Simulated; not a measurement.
According to the unnamed program at the PBE level (PAW), Te$_{2}$Pt in the trigonal phase (P-3m1; Te on 2d, Pt on 1a) relaxes to a = 4.088 Å, c = 5.394 Å. Te has 3 nearest neighbours from 2.73 Å (trigonal pyramidal); Pt has 6 nearest neighbours from 2.73 Å (octahedral). Against the elements it lies at -0.39 eV/atom, with no fitted shifts.

Electronic character: metallic (no gap).

Measured, for comparison: a (Å) 4.026 [temperature not stated; as given in arXiv:2312.15371] against 4.088; c (Å) 5.221 [temperature not stated; as given in arXiv:2312.15371] against 5.394. The calculation is for a static lattice.

The PBE relaxation kept the symmetry of its start. The run is not spin-polarised. A crystal of weakly bound layers computed without a dispersion correction: the cell and the soft elastic constants depend strongly on that. The references are the lowest solids computed at this level, not always the standard phases. Spin–orbit coupling is left out wherever it is not named.

Potentials: the later of the program's two PAW sets.
